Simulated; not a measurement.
# Al₂H₂ (triplet): correlated methods under varied settings at scale of all distances = 0.882

What do other methods and options give for Al₂H₂ (triplet) at this geometry, and how long do they take?

Method: the settings change from run to run; program: unnamed code, Gaussian basis.

15 further runs of the same task are left out: 13 that didn't finish, 2 set aside as unsound or not needed.

## (1) What is computed

The geometry derives from a PBE0/def2-TZVP stationary point (not a proven minimum). All distances are scaled together.

4 atoms, charge 0, spin multiplicity 3.

Atoms are counted from 1 here; the program's logs count them from 0.

Bond lengths: Al1–Al2 2.029 Å, Al1–H3 1.389 Å, Al2–H4 1.389 Å. Angles: Al2–Al1–H3 180.0°, Al1–Al2–H4 180.0°.

## (2) FCI/STO-3G

File in.yaml:

```yaml
crystal:
  periodic: [false, false, false]
  atoms:
    - {symbol: Al, position_ang: [0.000000, 0.000000, 1.014305]}
    - {symbol: Al, position_ang: [0.000000, 0.000000, -1.014305]}
    - {symbol: H, position_ang: [0.000000, 0.000000, 2.403052]}
    - {symbol: H, position_ang: [0.000000, 0.000000, -2.403052]}
basis:
  gaussian: {orbitals: STO-3G}
magnetization: {spin_polarized: false, initial_magnetization: 2}
correlation: {method: fci, electrons: outside_noble_gas}
output: {forces: true}
```

Launch:

```console
> dft run in.yaml --threads 1 --pin off --events-out ev --progress --plain --max-ram 2393MiB
```

What it wrote:

```text
Functional definition: HF
  name "HF"
  cite "Fock, Z. Phys. 61, 126 (1930) doi:10.1007/BF01340294"
  parent pbe
  exchange = exact_x
  correlation = 0
336 factors; integrals over basis functions are off by at most 2.4e-8 eV
mean field evaluation 1: about -13032.0830 eV, gradient 9.6e0 eV
mean field evaluation 2: about -13032.0801 eV, gradient 9.5e0 eV
mean field evaluation 4: about -13032.6247 eV, gradient 1.2e-1 eV
mean field evaluation 8: about -13032.6246 eV, gradient 2.9e-5 eV
mean field evaluation 16: about -13032.3941 eV, gradient 1.4e0 eV
mean field -13032.62462695 eV, -478.9401212100 hartree, gradient 5.5e-7 eV, S^2 2.000000; 2 other end points of the search recorded, 0 dependent functions left out
mean field evaluation 32: about -13032.7016 eV, gradient 1.4e-1 eV
10 core orbitals not correlated: weight in the atoms' cores, before any rotation towards them, 0.999 or more for the frozen orbitals, at most 0.000 for the correlated occupied ones
reference -13032.62462695 eV, -478.9401212100 hartree; 5, 3 occupied and 5, 7 virtual orbitals, 336 factors
state -13034.83817632 eV, -479.0214676490 hartree
the calculation of the forces begins
Total energy: -13034.83817632 eV, -479.0214676490 hartree
Atom 0 at     0.000000     0.000000     1.014305 Å, force    -0.000000    -0.000000    -1.614507 eV/Å
Atom 1 at     0.000000     0.000000    -1.014305 Å, force    -0.000000     0.000000     1.614507 eV/Å
Atom 2 at     0.000000     0.000000     2.403052 Å, force     0.000000     0.000000     3.165155 eV/Å
Atom 3 at     0.000000     0.000000    -2.403052 Å, force     0.000000     0.000000    -3.165155 eV/Å
Dipole moment:     0.000000     0.000000     0.000000 e Å
```

Run time: 1.1 s. Hardware: 1 thread of Arm Neoverse V1, shared host.

From the report: 5,464 determinants, symmetry B1g.

## (3) CCSD on UHF/6-31G

Edit in.yaml of step 2 so:

```diff
@@ -8,5 +8,5 @@
 basis:
-  gaussian: {orbitals: STO-3G}
-magnetization: {spin_polarized: false, initial_magnetization: 2}
-correlation: {method: fci, electrons: outside_noble_gas}
+  gaussian: {orbitals: 6-31G}
+magnetization: {spin_polarized: true, initial_magnetization: 2}
+correlation: {method: ccsd, electrons: outside_noble_gas}
 output: {forces: true}
```

Same command.

What it wrote:

```text
Functional definition: HF
  name "HF"
  cite "Fock, Z. Phys. 61, 126 (1930) doi:10.1007/BF01340294"
  parent pbe
  exchange = exact_x
  correlation = 0
340 factors; integrals over basis functions are off by at most 1.1e-4 eV
mean field evaluation 1: about -13191.5140 eV, gradient 6.1e0 eV
mean field evaluation 2: about -13191.5439 eV, gradient 6.2e0 eV
mean field evaluation 4: about -13192.1328 eV, gradient 5.3e-1 eV
mean field evaluation 8: about -13192.1397 eV, gradient 2.5e-3 eV
mean field evaluation 16: about -13192.1397 eV, gradient 3.3e-6 eV
mean field evaluation 32: about -13189.0910 eV, gradient 1.5e-1 eV
mean field -13192.13968364 eV, -484.8021914204 hartree, gradient 3.3e-6 eV, S^2 2.016348; 1 other end points of the search recorded, 0 dependent functions left out
determinant -13192.13968364 eV, -484.8021914204 hartree, with singles and doubles -13194.08159324 eV, -484.8735552820 hartree
determinant -13189.09164781 eV, -484.6901781697 hartree, with singles and doubles -13190.87537073 eV, -484.7557287780 hartree
10 core orbitals not correlated: weight in the atoms' cores, before any rotation towards them, 1.000 or more for the frozen orbitals, at most 0.000 for the correlated occupied ones
reference -13192.13968364 eV, -484.8021914204 hartree; 5, 3 occupied and 15, 17 virtual orbitals, 340 factors
second order -1.38250621 eV of doubles, -0.00000000 eV of singles
cycle   1  -1.94188679 eV  change    2.3e-5 eV  update   2.3e-4
cycle   2  -1.94188293 eV  change    3.9e-6 eV  update   1.3e-4
cycle   3  -1.94188746 eV  change   -4.5e-6 eV  update   4.5e-5
cycle   4  -1.94189420 eV  change   -6.7e-6 eV  update   1.5e-5
cycle   5  -1.94190179 eV  change   -7.6e-6 eV  update   3.4e-6
cycle   6  -1.94190501 eV  change   -3.2e-6 eV  update   8.5e-7
the calculation of the forces begins
Total energy: -13194.08158865 eV, -484.8735551134 hartree
Atom 0 at     0.000000     0.000000     1.014305 Å, force    -0.000000    -0.000000     2.484437 eV/Å
Atom 1 at     0.000000     0.000000    -1.014305 Å, force     0.000000     0.000000    -2.484437 eV/Å
Atom 2 at     0.000000     0.000000     2.403052 Å, force    -0.000000    -0.000000     4.328957 eV/Å
Atom 3 at     0.000000     0.000000    -2.403052 Å, force    -0.000000     0.000000    -4.328957 eV/Å
Dipole moment:     0.000000    -0.000000     0.000000 e Å
```

Run time: 0.78 s. Hardware: 1 thread of Arm Neoverse V1, shared host.

From the report: ⟨S²⟩ of the determinant 2.016 (pure triplet: 2.00); correlation -1.9419 eV; T1 0.011; largest double amplitude 0.08.

## (4) CASSCF(4,6)/cc-pVDZ

Edit in.yaml of step 3 so:

```diff
@@ -8,5 +8,5 @@
 basis:
-  gaussian: {orbitals: 6-31G}
-magnetization: {spin_polarized: true, initial_magnetization: 2}
-correlation: {method: ccsd, electrons: outside_noble_gas}
-output: {forces: true}
+  gaussian: {orbitals: cc-pVDZ}
+magnetization: {spin_polarized: false, initial_magnetization: 2}
+correlation: {active_space: {window: {electrons: 4, orbitals: 6}}}
+scf: {lower_state_search: off}
```

Same command.

What it wrote:

```text
Functional definition: HF
  name "HF"
  cite "Fock, Z. Phys. 61, 126 (1930) doi:10.1007/BF01340294"
  parent pbe
  exchange = exact_x
  correlation = 0
these checks for a lower state are left out or cut short: stability, starts, cluster_reference, orbital_swaps, neighbouring_geometries, increment
448 factors; integrals over basis functions are off by at most 1.1e-3 eV
mean field evaluation 1: about -13193.2029 eV, gradient 9.3e0 eV
mean field evaluation 2: about -13193.2065 eV, gradient 9.3e0 eV
mean field evaluation 4: about -13193.9463 eV, gradient 4.6e-1 eV
mean field evaluation 8: about -13193.9483 eV, gradient 6.7e-5 eV
mean field -13193.94831863 eV, -484.8686575301 hartree, gradient 6.5e-7 eV, S^2 2.000000; 0 other end points of the search recorded, 0 dependent functions left out
reference -13193.94831863 eV, -484.8686575301 hartree; 15, 13 occupied and 31, 33 virtual orbitals, 448 factors
state -13194.41200571 eV, -484.8856977161 hartree
Total energy: -13194.41200571 eV, -484.8856977161 hartree
Checks for a lower state left out: stability, starts, cluster_reference, orbital_swaps, neighbouring_geometries, increment
```

It took 0.42 s on 1 thread of Arm Neoverse V1, shared host.

From the report: 225 determinants; active occupations 1.98, 0.99, 0.99, 0.02, 0.01, 0.01.

## (5) CCSDT on UHF/6-31G

File in.yaml:

```yaml
crystal:
  periodic: [false, false, false]
  atoms:
    - {symbol: Al, position_ang: [0.000000, 0.000000, 1.014305]}
    - {symbol: Al, position_ang: [0.000000, 0.000000, -1.014305]}
    - {symbol: H, position_ang: [0.000000, 0.000000, 2.403052]}
    - {symbol: H, position_ang: [0.000000, 0.000000, -2.403052]}
basis:
  gaussian: {orbitals: 6-31G, fitting: {mean_field: def2-universal-jkfit}}
magnetization: {spin_polarized: true, initial_magnetization: 2}
correlation: {method: ccsdt, electrons: outside_noble_gas}
output: {forces: true}
```

The command is unchanged.

What it wrote:

```text
Functional definition: HF
  name "HF"
  cite "Fock, Z. Phys. 61, 126 (1930) doi:10.1007/BF01340294"
  parent pbe
  exchange = exact_x
  correlation = 0
292 factors; integrals over basis functions are off by at most 5.4e-2 eV
mean field evaluation 1: about -13191.5466 eV, gradient 6.2e0 eV
mean field evaluation 2: about -13192.0735 eV, gradient 1.9e0 eV
mean field evaluation 4: about -13192.1382 eV, gradient 2.4e-1 eV
mean field evaluation 8: about -13192.0736 eV, gradient 1.9e0 eV
mean field evaluation 16: about -13189.0916 eV, gradient 1.4e-2 eV
mean field evaluation 32: about -13189.0916 eV, gradient 2.6e-3 eV
mean field -13192.13974684 eV, -484.8021937427 hartree, gradient 8.5e-7 eV, S^2 2.016348; 1 other end points of the search recorded, 0 dependent functions left out
determinant -13192.13974684 eV, -484.8021937427 hartree, with singles and doubles -13194.08172687 eV, -484.8735601927 hartree
determinant -13189.09157782 eV, -484.6901755974 hartree, with singles and doubles -13190.87541235 eV, -484.7557303073 hartree
10 core orbitals not correlated: weight in the atoms' cores, before any rotation towards them, 1.000 or more for the frozen orbitals, at most 0.000 for the correlated occupied ones
reference -13192.13974684 eV, -484.8021937427 hartree; 5, 3 occupied and 15, 17 virtual orbitals, 292 factors
second order -1.38114363 eV of doubles, -0.00000000 eV of singles
cycle   1  -1.74847314 eV  change   -3.7e-1 eV  update   6.1e-2
cycle   2  -1.97227189 eV  change   -2.2e-1 eV  update   2.8e-2
cycle   3  -1.98948150 eV  change   -1.7e-2 eV  update   8.1e-3
cycle   4  -1.99341625 eV  change   -3.9e-3 eV  update   3.1e-3
cycle   5  -1.99366593 eV  change   -2.5e-4 eV  update   1.3e-3
cycle   6  -1.99350414 eV  change    1.6e-4 eV  update   5.4e-4
cycle   7  -1.99368226 eV  change   -1.8e-4 eV  update   2.3e-4
cycle   8  -1.99377231 eV  change   -9.0e-5 eV  update   6.7e-5
cycle   9  -1.99374554 eV  change    2.7e-5 eV  update   2.6e-5
cycle  10  -1.99373793 eV  change    7.6e-6 eV  update   8.1e-6
cycle  11  -1.99373925 eV  change   -1.3e-6 eV  update   3.8e-6
cycle  12  -1.99374076 eV  change   -1.5e-6 eV  update   1.5e-6
cycle  13  -1.99374183 eV  change   -1.1e-6 eV  update   5.0e-7
cycle  14  -1.99374178 eV  change    4.8e-8 eV  update   2.0e-7
the calculation of the forces begins
Total energy: -13194.13348862 eV, -484.8754624019 hartree
Atom 0 at     0.000000     0.000000     1.014305 Å, force     0.000000     0.000000     2.500653 eV/Å
Atom 1 at     0.000000     0.000000    -1.014305 Å, force     0.000000    -0.000000    -2.500653 eV/Å
Atom 2 at     0.000000     0.000000     2.403052 Å, force    -0.000000     0.000000     4.344313 eV/Å
Atom 3 at     0.000000     0.000000    -2.403052 Å, force    -0.000000     0.000000    -4.344313 eV/Å
Dipole moment:    -0.000000     0.000000     0.000000 e Å
```

It took 3.8 s on 1 thread of Arm Neoverse V1, shared host.

From the report: ⟨S²⟩ of the determinant 2.016 (pure triplet: 2.00); correlation -1.9937 eV; T1 0.012; largest double amplitude 0.09.

## (6) CISDT/6-31G

File in.yaml:

```yaml
crystal:
  periodic: [false, false, false]
  atoms:
    - {symbol: Al, position_ang: [0.000000, 0.000000, 1.014305]}
    - {symbol: Al, position_ang: [0.000000, 0.000000, -1.014305]}
    - {symbol: H, position_ang: [0.000000, 0.000000, 2.403052]}
    - {symbol: H, position_ang: [0.000000, 0.000000, -2.403052]}
basis:
  gaussian: {orbitals: 6-31G}
magnetization: {spin_polarized: false, initial_magnetization: 2}
correlation: {active_space: {ras: {orbitals: [3, 2, 15], electrons: 8, max_holes: 3, max_particles: 3}, fixed_orbitals: true}}
scf: {lower_state_search: full}
output: {forces: true}
```

Launched as before.

What it wrote:

```text
Functional definition: HF
  name "HF"
  cite "Fock, Z. Phys. 61, 126 (1930) doi:10.1007/BF01340294"
  parent pbe
  exchange = exact_x
  correlation = 0
340 factors; integrals over basis functions are off by at most 1.1e-4 eV
mean field evaluation 1: about -13191.5035 eV, gradient 8.3e0 eV
mean field evaluation 2: about -13191.5272 eV, gradient 8.4e0 eV
mean field evaluation 4: about -13192.0633 eV, gradient 3.3e-1 eV
mean field evaluation 8: about -13192.0644 eV, gradient 1.2e-4 eV
mean field evaluation 16: about -13111.9442 eV, gradient 2.4e2 eV
mean field evaluation 32: about -13192.0644 eV, gradient 1.3e-3 eV
mean field evaluation 64: about -13192.0220 eV, gradient 7.2e-1 eV
mean field -13192.06443715 eV, -484.7994261629 hartree, gradient 1.5e-6 eV, S^2 2.000000; 5 other end points of the search recorded, 0 dependent functions left out
reference -13192.06443715 eV, -484.7994261629 hartree; 15, 13 occupied and 15, 17 virtual orbitals, 340 factors
state -13194.06079516 eV, -484.8727909664 hartree
the calculation of the forces begins
Total energy: -13194.06079516 eV, -484.8727909664 hartree
Atom 0 at     0.000000     0.000000     1.014305 Å, force     0.000000     0.000000     2.475074 eV/Å
Atom 1 at     0.000000     0.000000    -1.014305 Å, force     0.000000    -0.000000    -2.475074 eV/Å
Atom 2 at     0.000000     0.000000     2.403052 Å, force    -0.000000     0.000000     4.316009 eV/Å
Atom 3 at     0.000000     0.000000    -2.403052 Å, force    -0.000000     0.000000    -4.316009 eV/Å
Dipole moment:    -0.000000     0.000000    -0.000000 e Å
```

Wall time 3.2 s (1 thread of Arm Neoverse V1, shared host).

From the report: 36,276 determinants.

(Continued in part 2 of 2.)
